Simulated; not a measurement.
CdO:
```xyz
2
Lattice="0.0000 2.3170 2.3170 2.3170 0.0000 2.3170 2.3170 2.3170 0.0000" Properties=species:S:1:pos:R:3 pbc="T T T"
O      0.0000     0.0000     0.0000
Cd     2.3170     2.3170     2.3170
```

Relaxed with LDA. Special points in fractions of this cell's reciprocal vectors: Γ (0.000, 0.000, 0.000); X (0.500, 0.000, 0.500); U (0.625, 0.250, 0.625); K (0.375, 0.375, 0.750); L (0.500, 0.500, 0.500); W (0.500, 0.250, 0.750).

Problem. List the band energies nearest the Fermi level at these points for LDA in a plane-wave PAW code.

Solution. In eV from the Fermi level; about four levels below and three above (degenerate sets whole), none deeper than 8.9 eV; … stands for higher levels left out; points with the same levels are listed once.

```tsv
k	below	above
Γ	-1.63 -1.63 -1.63 -0.48	…
X	-5.62 -4.78 -2.65 -2.65	3.77 …
U	-5.99 -3.70 -3.14 -1.44	5.37 …
L	-6.18 -6.18 -3.99 -0.05 -0.05	4.24 …
W	-5.75 -3.30 -3.30 -2.07	5.99 …
```

Space group Fm-3m (rock salt). The cell was relaxed with LDA under the symmetry of its start; of distortions, only those at the zone centre were tested. The volume moved by 15 % from the start of the relaxation. The measured gap is 0.84 eV (lower of two indirect gaps; 0 K or low temperature; 100 K; as given in E. Menéndez-Proupin, G. Gutiérrez, E. Palmero et al., Physical Review B (2004), arXiv:cond-mat/0405700), which this level misses. Spin–orbit coupling is left out wherever it is not named.

Potentials: the later of the program's two PAW sets.
